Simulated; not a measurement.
System: chalcopyrite AgGaS2. Method: PBEsol (PAW).

Numerical settings: plane-wave cutoff 520 eV, 8×8×8 k mesh, Fermi–Dirac smearing 0.01 eV, no spin polarisation, scalar-relativistic PAW data made under PBE.

Shape and atoms are relaxed at each volume.

Pressure at four volumes; x = ln(V/20.956 Å³). One pressure is withheld.

```json
[
 {"V (Å³/atom)": "20.118", "x": "-0.0408", "P (GPa)": "?"},
 {"V (Å³/atom)": "20.537", "x": "-0.0202", "P (GPa)": "1.53"},
 {"V (Å³/atom)": "20.956", "x": "0.0000", "P (GPa)": "0.00"},
 {"V (Å³/atom)": "21.794", "x": "0.0392", "P (GPa)": "-2.58"}
]
```

Question: Pass a parabola P(x) through the three rows shown, estimate the bulk modulus and its pressure derivative near zero pressure, and predict the withheld pressure.

Answer: Slopes between the rows: (0.00 − (1.53))/(0.0000 − (-0.0202)) = -75.74 and (-2.58 − (0.00))/(0.0392 − (0.0000)) = -65.82 GPa. Their difference over the span 0.0594 is c = 9.92/0.0594 = 167.0 GPa, so P(x) = 1.53 + (-75.74)(x − (-0.0202)) + 167.0 (x − (-0.0202))(x − (0.0000)). At the middle row B = −dP/dx = −[-75.74 + 167.0 × 0.0202] = 72.4 GPa, and B′ = dB/dP = 2c/B = 4.6. At x = -0.0408 the parabola gives 3.23 GPa; the run gives 3.26 GPa. The Birch–Murnaghan fit to the energies at all volumes has B0 = 72.3 GPa and B′ = 4.8.

Measured, for comparison: bulk modulus 67 GPa (temperature not stated, no zero-point or thermal correction, our sources range from 60.0 to 72.2; as tabulated in Toher et al. (2017), arXiv:1611.05714). Computed (rounded) less measured: bulk modulus not scored (sources differ). A static lattice is as a rule a little smaller and stiffer than an uncorrected measurement, which narrows the difference in the bulk modulus and would widen misses of the other sign.

Note: the bulk modulus comes from volumes at which shape and atoms were relaxed.
